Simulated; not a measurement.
**CH2N (doublet): wave-function methods side by side at distance N1–C2 = 2.231 Å, cc-pVDZ**

Aim: climb from Hartree-Fock through coupled cluster and multireference methods for CH2N (doublet) at one geometry and basis, and see what each rung misses.

Method: cc-pVDZ, core rule «outside noble gas», up to 2 orbitals frozen; program: unnamed code, Gaussian basis.

The runs, in order: UHF; CCSD(T) on ROHF; CCSD(T) on UHF; BCCD(T) on ROHF; CISD; CCSDT(Q) on ROHF; CCSDT(Q) on UHF; CASSCF and MRCISD+Q, 3 electrons in 3 orbitals; CASSCF and NEVPT2, 3 electrons in 3 orbitals; CASSCF and MRCISD+Q, 11 electrons in 10 orbitals; CASSCF and NEVPT2, 11 electrons in 10 orbitals.

22 further runs of the same task are left out: 4 for a known fault of the program, 15 that didn't finish, 3 set aside as unsound or not needed.

### Step 1. The geometry

The geometry derives from a PBE0/def2-TZVP stationary point (not a proven minimum). One bond is set to the value named and the two fragments are kept rigid.

4 atoms, charge 0, spin multiplicity 2.

Atoms are counted from 1 here; the program's logs count them from 0.

Bond lengths: C2–H3 1.099 Å, C2–H4 1.099 Å. Angles: H3–C2–H4 117.1°.

In the tables R marks a restricted open-shell determinant and U an unrestricted one; 'valence' is the active space of 11 electrons in 10 orbitals; 'pair' is the active space of 3 electrons in 3 orbitals; energies count from the table's Hartree-Fock row.

### Step 2. UHF

Input file in.yaml:

```yaml
crystal:
  periodic: [false, false, false]
  atoms:
    - {symbol: N, position_ang: [0.000000, 0.000000, 1.157491]}
    - {symbol: C, position_ang: [0.000000, 0.000000, -1.073509]}
    - {symbol: H, position_ang: [0.000000, -0.937350, -1.646438]}
    - {symbol: H, position_ang: [0.000000, 0.937349, -1.646439]}
basis:
  gaussian: {orbitals: cc-pVDZ}
magnetization: {spin_polarized: true, initial_magnetization: 1}
hamiltonian: {xc: hf}
output: {orbitals: {seedname: orbitals}}
```

Run with:

```
> dft run in.yaml --threads 1 --pin off --events-out ev --progress --plain --max-ram 2393MiB
```

Log:

```text
Functional definition: HF
  name "HF"
  cite "Fock, Z. Phys. 61, 126 (1930) doi:10.1007/BF01340294"
  parent pbe
  exchange = exact_x
  correlation = 0
356 factors; integrals over basis functions are off by at most 1.4e-3 eV
mean field evaluation 1: about -2532.3226 eV, gradient 1.4e1 eV
mean field evaluation 2: about -2532.3229 eV, gradient 1.4e1 eV
mean field evaluation 4: about -2534.3832 eV, gradient 4.6e0 eV
mean field evaluation 8: about -2534.8999 eV, gradient 9.9e-1 eV
mean field evaluation 16: about -2539.2450 eV, gradient 3.3e-2 eV
mean field evaluation 32: about -2536.7138 eV, gradient 7.7e-1 eV
mean field evaluation 64: about -2534.3431 eV, gradient 2.2e0 eV
mean field evaluation 96: about -2525.7523 eV, gradient 1.8e1 eV
mean field -2539.24501950 eV, -93.3155333046 hartree, gradient 4.5e-5 eV, S^2 2.534954; 3 other end points of the search recorded, 0 dependent functions left out
reference -2539.24501950 eV, -93.3155333046 hartree; 8, 7 occupied and 30, 31 virtual orbitals, 356 factors
Total energy: -2539.24501950 eV, -93.3155333046 hartree
```

Wall time 0.36 s (1 thread of Intel Xeon 6975P-C, shared host).

From the report: ⟨S²⟩ of the determinant 2.535 (pure doublet: 0.75). The determinant is far from a pure spin state, so its energy mixes those of several spin states (harmless only where they are near-degenerate, as at dissociation).

### Step 3. CCSD(T) on ROHF

Edit in.yaml of step 2 so:

```diff
@@ -9,4 +9,3 @@
   gaussian: {orbitals: cc-pVDZ}
-magnetization: {spin_polarized: true, initial_magnetization: 1}
-hamiltonian: {xc: hf}
-output: {orbitals: {seedname: orbitals}}
+magnetization: {spin_polarized: false, initial_magnetization: 1}
+correlation: {method: ccsd_t, electrons: outside_noble_gas}
```

Launched as before.

Log (excerpt; [...] marks lines left out):

```text
Functional definition: HF
  name "HF"
  cite "Fock, Z. Phys. 61, 126 (1930) doi:10.1007/BF01340294"
  parent pbe
[...]
356 factors; integrals over basis functions are off by at most 1.4e-3 eV
[...]
mean field -2534.96523896 eV, -93.1582542706 hartree, gradient 7.0e-7 eV, S^2 0.750000; 22 other end points of the search recorded, 0 dependent functions left out
[...]
determinant -2534.96523896 eV, -93.1582542706 hartree, with singles and doubles -2541.74596344 eV, -93.4074412993 hartree
determinant -2534.82271413 eV, -93.1530165796 hartree, with singles and doubles -2541.92847768 eV, -93.4141485739 hartree
determinant -2533.99120372 eV, -93.1224591359 hartree, with singles and doubles -2542.37982587 eV, -93.4307353137 hartree
determinant -2533.91219240 eV, -93.1195555235 hartree, with singles and doubles -2542.24569888 eV, -93.4258062377 hartree
[...]
determinant -2532.39987690 eV, -93.0639789539 hartree, with singles and doubles -2544.78470582 eV, -93.5191130218 hartree
determinant -2532.39225888 eV, -93.0636989968 hartree, with singles and doubles -2544.81628885 eV, -93.5202736767 hartree
[...]
unrestricted determinant -2539.24501950 eV, -93.3155333047 hartree, S^2 2.5350
2 core orbitals not correlated: weight in the atoms' cores, before any rotation towards them, 1.000 or more for the frozen orbitals, at most 0.000 for the correlated occupied ones
reference -2532.39987695 eV, -93.0639789555 hartree; 6, 5 occupied and 30, 31 virtual orbitals, 356 factors
second order -8.03019207 eV of doubles, -0.08501126 eV of singles
cycle   1  -8.19159694 eV  change   -5.5e-1 eV  update   2.9e-1
[...]
cycle   2  -12.38488009 eV  change   -1.5e-6 eV  update   6.6e-7
perturbative correction -1.01423639 eV, -0.0372724998 hartree
WARN: the results are in doubt because among natural orbitals the method converges to other amplitudes
Total energy: -2545.79899342 eV, -93.5563874037 hartree
In doubt: among natural orbitals the method converges to other amplitudes
```

It took 6.5 s on 1 thread of Intel Xeon 6975P-C, shared host.

From the report: correlation -13.3991 eV; T1 0.337; largest double amplitude 0.25. Mind the lines of doubt at the end of the log.

### Step 4. CCSD(T) on UHF

Edit in.yaml of step 3 so:

```diff
@@ -9,3 +9,3 @@
   gaussian: {orbitals: cc-pVDZ}
-magnetization: {spin_polarized: false, initial_magnetization: 1}
+magnetization: {spin_polarized: true, initial_magnetization: 1}
 correlation: {method: ccsd_t, electrons: outside_noble_gas}
```

Launched as before.

Log (excerpt; [...] marks lines left out):

```text
Functional definition: HF
  name "HF"
  cite "Fock, Z. Phys. 61, 126 (1930) doi:10.1007/BF01340294"
  parent pbe
[...]
356 factors; integrals over basis functions are off by at most 1.4e-3 eV
[...]
mean field -2539.24501950 eV, -93.3155333047 hartree, gradient 1.4e-6 eV, S^2 2.534954; 16 other end points of the search recorded, 0 dependent functions left out
determinant -2539.24501950 eV, -93.3155333047 hartree, with singles and doubles -2545.15706091 eV, -93.5327968192 hartree
determinant -2537.72900266 eV, -93.2598207134 hartree, with singles and doubles -2544.14708569 eV, -93.4956809141 hartree
determinant -2537.63240909 eV, -93.2562709652 hartree, with singles and doubles -2544.02352852 eV, -93.4911402721 hartree
determinant -2537.06350508 eV, -93.2353641284 hartree, with singles and doubles -2544.45454906 eV, -93.5069799848 hartree
[...]
determinant -2536.12544775 eV, -93.2008911571 hartree, with singles and doubles -2543.91837823 eV, -93.4872760702 hartree
determinant -2535.18398125 eV, -93.1662929015 hartree, with singles and doubles -2541.19340990 eV, -93.3871353312 hartree
determinant -2534.96004223 eV, -93.1580632943 hartree, with singles and doubles -2544.31056462 eV, -93.5016886541 hartree
determinant -2536.92355140 eV, -93.2302209255 hartree, with singles and doubles -2544.95284817 eV, -93.5252921394 hartree
2 core orbitals not correlated: weight in the atoms' cores, before any rotation towards them, 1.000 or more for the frozen orbitals, at most 0.000 for the correlated occupied ones
reference -2539.24501950 eV, -93.3155333047 hartree; 6, 5 occupied and 30, 31 virtual orbitals, 356 factors
second order -4.74051175 eV of doubles, -0.00000000 eV of singles
cycle   1  -5.91390919 eV  change   -1.9e-3 eV  update   5.3e-3
[...]
cycle  13  -5.94419693 eV  change    9.7e-6 eV  update   6.9e-6
perturbative correction -0.15996790 eV, -0.0058787119 hartree
Total energy: -2545.34918433 eV, -93.5398572246 hartree
```

Run time: 4.2 s. Hardware: 1 thread of Intel Xeon 6975P-C, shared host.

From the report: ⟨S²⟩ of the determinant 2.535 (pure doublet: 0.75); correlation -6.1042 eV; T1 0.039; largest double amplitude 0.10. The determinant is far from a pure spin state, so its energy mixes those of several spin states (harmless only where they are near-degenerate, as at dissociation).

### Step 5. BCCD(T) on ROHF

Edit in.yaml of step 4 so:

```diff
@@ -9,3 +9,3 @@
   gaussian: {orbitals: cc-pVDZ}
-magnetization: {spin_polarized: true, initial_magnetization: 1}
-correlation: {method: ccsd_t, electrons: outside_noble_gas}
+magnetization: {spin_polarized: false, initial_magnetization: 1}
+correlation: {method: bccd_t, electrons: outside_noble_gas}
```

Launched as before.

Log (excerpt; [...] marks lines left out):

```text
Functional definition: HF
  name "HF"
  cite "Fock, Z. Phys. 61, 126 (1930) doi:10.1007/BF01340294"
  parent pbe
[...]
356 factors; integrals over basis functions are off by at most 1.4e-3 eV
[...]
mean field -2534.96523896 eV, -93.1582542706 hartree, gradient 7.0e-7 eV, S^2 0.750000; 22 other end points of the search recorded, 0 dependent functions left out
[...]
determinant -2534.96523896 eV, -93.1582542706 hartree, with singles and doubles -2541.74596344 eV, -93.4074412993 hartree
determinant -2534.82271413 eV, -93.1530165796 hartree, with singles and doubles -2541.92847768 eV, -93.4141485739 hartree
determinant -2533.99120372 eV, -93.1224591359 hartree, with singles and doubles -2542.37982587 eV, -93.4307353137 hartree
determinant -2533.91219240 eV, -93.1195555235 hartree, with singles and doubles -2542.24569888 eV, -93.4258062377 hartree
[...]
determinant -2532.39987690 eV, -93.0639789539 hartree, with singles and doubles -2544.78470582 eV, -93.5191130218 hartree
determinant -2532.39225888 eV, -93.0636989968 hartree, with singles and doubles -2544.81628885 eV, -93.5202736767 hartree
[...]
unrestricted determinant -2539.24501950 eV, -93.3155333047 hartree, S^2 2.5350
2 core orbitals not correlated: weight in the atoms' cores, before any rotation towards them, 1.000 or more for the frozen orbitals, at most 0.000 for the correlated occupied ones
reference -2532.39987695 eV, -93.0639789555 hartree; 6, 5 occupied and 30, 31 virtual orbitals, 356 factors
second order -8.03019207 eV of doubles, -0.08501126 eV of singles
cycle   1  -10.74979871 eV  change     1.6e0 eV  update   5.1e-1
[...]
cycle   2  -12.76511958 eV  change    5.6e-6 eV  update   6.1e-6
perturbative correction -0.19370691 eV, -0.0071185976 hartree
WARN: the results are in doubt because among natural orbitals the method converges to other amplitudes
Total energy: -2545.35870344 eV, -93.5402070453 hartree
In doubt: among natural orbitals the method converges to other amplitudes
```

Wall time 6.5 s (1 thread of Intel Xeon 6975P-C, shared host).

From the report: correlation -12.9588 eV; largest double amplitude 0.13. Mind the lines of doubt at the end of the log.

### Step 6. CISD

Edit in.yaml of step 5 so:

```diff
@@ -10,2 +10,2 @@
 magnetization: {spin_polarized: false, initial_magnetization: 1}
-correlation: {method: bccd_t, electrons: outside_noble_gas}
+correlation: {active_space: {ras: {orbitals: [5, 1, 30], electrons: 11, max_holes: 2, max_particles: 2}, fixed_orbitals: true}}
```

Same command.

Log (excerpt; [...] marks lines left out):

```text
Functional definition: HF
  name "HF"
  cite "Fock, Z. Phys. 61, 126 (1930) doi:10.1007/BF01340294"
  parent pbe
[...]
356 factors; integrals over basis functions are off by at most 1.4e-3 eV
[...]
mean field -2534.96523896 eV, -93.1582542706 hartree, gradient 7.0e-7 eV, S^2 0.750000; 19 other end points of the search recorded, 0 dependent functions left out
reference -2534.96523896 eV, -93.1582542706 hartree; 8, 7 occupied and 30, 31 virtual orbitals, 356 factors
state -2541.93419602 eV, -93.4143587190 hartree
Total energy: -2541.93419602 eV, -93.4143587190 hartree
```

Wall time 3.6 s (1 thread of Intel Xeon 6975P-C, shared host).

From the report: 15,794 determinants.

### Step 7. CCSDT(Q) on ROHF

Edit in.yaml of step 6 so:

```diff
@@ -10,2 +10,2 @@
 magnetization: {spin_polarized: false, initial_magnetization: 1}
-correlation: {active_space: {ras: {orbitals: [5, 1, 30], electrons: 11, max_holes: 2, max_particles: 2}, fixed_orbitals: true}}
+correlation: {method: ccsdt_q, electrons: outside_noble_gas}
```

Launched as before.

Log (excerpt; [...] marks lines left out):

```text
Functional definition: HF
  name "HF"
  cite "Fock, Z. Phys. 61, 126 (1930) doi:10.1007/BF01340294"
  parent pbe
[...]
678 factors; integrals over basis functions are off by at most 1.8e-7 eV
[...]
mean field -2534.96526861 eV, -93.1582553603 hartree, gradient 7.1e-7 eV, S^2 0.750000; 22 other end points of the search recorded, 0 dependent functions left out
[...]
determinant -2534.96526861 eV, -93.1582553603 hartree, with singles and doubles -2541.74600444 eV, -93.4074428058 hartree
determinant -2534.82274553 eV, -93.1530177337 hartree, with singles and doubles -2541.92850324 eV, -93.4141495132 hartree
determinant -2533.99122826 eV, -93.1224600375 hartree, with singles and doubles -2542.37984328 eV, -93.4307359535 hartree
determinant -2533.91222741 eV, -93.1195568098 hartree, with singles and doubles -2542.24572636 eV, -93.4258072476 hartree
[...]
determinant -2532.39989732 eV, -93.0639797043 hartree, with singles and doubles -2544.78470326 eV, -93.5191129277 hartree
determinant -2532.39227370 eV, -93.0636995412 hartree, with singles and doubles -2544.81629653 eV, -93.5202739590 hartree
unrestricted determinant -2539.24503646 eV, -93.3155339278 hartree, S^2 2.5350
2 core orbitals not correlated: weight in the atoms' cores, before any rotation towards them, 1.000 or more for the frozen orbitals, at most 0.000 for the correlated occupied ones
reference -2532.39989737 eV, -93.0639797059 hartree; 6, 5 occupied and 30, 31 virtual orbitals, 678 factors
second order -8.03004764 eV of doubles, -0.08501056 eV of singles
cycle   1  -8.19150083 eV  change   -5.5e-1 eV  update   3.1e-1
[...]
cycle  20  -13.33877682 eV  change   -2.2e-8 eV  update   4.8e-8
perturbative correction -1.55838576 eV, -0.0572696204 hartree
WARN: the results are in doubt because among natural orbitals full CI differs from the method by +1.833 eV
Total energy: -2547.29705994 eV, -93.6114403330 hartree
In doubt: among natural orbitals full CI differs from the method by +1.833 eV
```

Run time: 56 s. Hardware: 1 thread of Intel Xeon 6975P-C, shared host; peak memory 0.49 GiB.

From the report: correlation -14.8972 eV; T1 0.234; largest double amplitude 0.95. Mind the lines of doubt at the end of the log.

### Step 8. CCSDT(Q) on UHF

Edit in.yaml of step 7 so:

```diff
@@ -9,3 +9,3 @@
   gaussian: {orbitals: cc-pVDZ}
-magnetization: {spin_polarized: false, initial_magnetization: 1}
+magnetization: {spin_polarized: true, initial_magnetization: 1}
 correlation: {method: ccsdt_q, electrons: outside_noble_gas}
```

Same command.

Log (excerpt; [...] marks lines left out):

```text
Functional definition: HF
  name "HF"
  cite "Fock, Z. Phys. 61, 126 (1930) doi:10.1007/BF01340294"
  parent pbe
[...]
678 factors; integrals over basis functions are off by at most 1.8e-7 eV
[...]
mean field -2539.24503646 eV, -93.3155339278 hartree, gradient 1.4e-6 eV, S^2 2.534955; 16 other end points of the search recorded, 0 dependent functions left out
determinant -2539.24503646 eV, -93.3155339278 hartree, with singles and doubles -2545.15706236 eV, -93.5327968722 hartree
determinant -2537.72902775 eV, -93.2598216352 hartree, with singles and doubles -2544.14709281 eV, -93.4956811759 hartree
determinant -2537.63245068 eV, -93.2562724935 hartree, with singles and doubles -2544.02355155 eV, -93.4911411184 hartree
determinant -2537.06353881 eV, -93.2353653679 hartree, with singles and doubles -2544.45455072 eV, -93.5069800456 hartree
[...]
determinant -2536.12548185 eV, -93.2008924103 hartree, with singles and doubles -2543.91839922 eV, -93.4872768414 hartree
determinant -2535.18402743 eV, -93.1662945986 hartree, with singles and doubles -2541.19345510 eV, -93.3871369923 hartree
determinant -2534.96006871 eV, -93.1580642675 hartree, with singles and doubles -2544.31049054 eV, -93.5016859318 hartree
determinant -2536.92357579 eV, -93.2302218216 hartree, with singles and doubles -2544.95285442 eV, -93.5252923689 hartree
2 core orbitals not correlated: weight in the atoms' cores, before any rotation towards them, 1.000 or more for the frozen orbitals, at most 0.000 for the correlated occupied ones
reference -2539.24503646 eV, -93.3155339278 hartree; 6, 5 occupied and 30, 31 virtual orbitals, 678 factors
second order -4.74051258 eV of doubles, -0.00000000 eV of singles
cycle   1  -5.49656009 eV  change   -7.6e-1 eV  update   6.4e-2
[...]
cycle  54  -6.24774317 eV  change   -3.5e-7 eV  update   1.3e-7
perturbative correction -0.02917181 eV, -0.0010720442 hartree
Total energy: -2545.52195144 eV, -93.5462062986 hartree
```

It took 29 s on 1 thread of Intel Xeon 6975P-C, shared host; peak memory 0.28 GiB.

From the report: ⟨S²⟩ of the determinant 2.535 (pure doublet: 0.75); correlation -6.2769 eV; T1 0.061; largest double amplitude 0.22. The determinant is far from a pure spin state, so its energy mixes those of several spin states (harmless only where they are near-degenerate, as at dissociation).

(Part 1 of 2 ends here.)
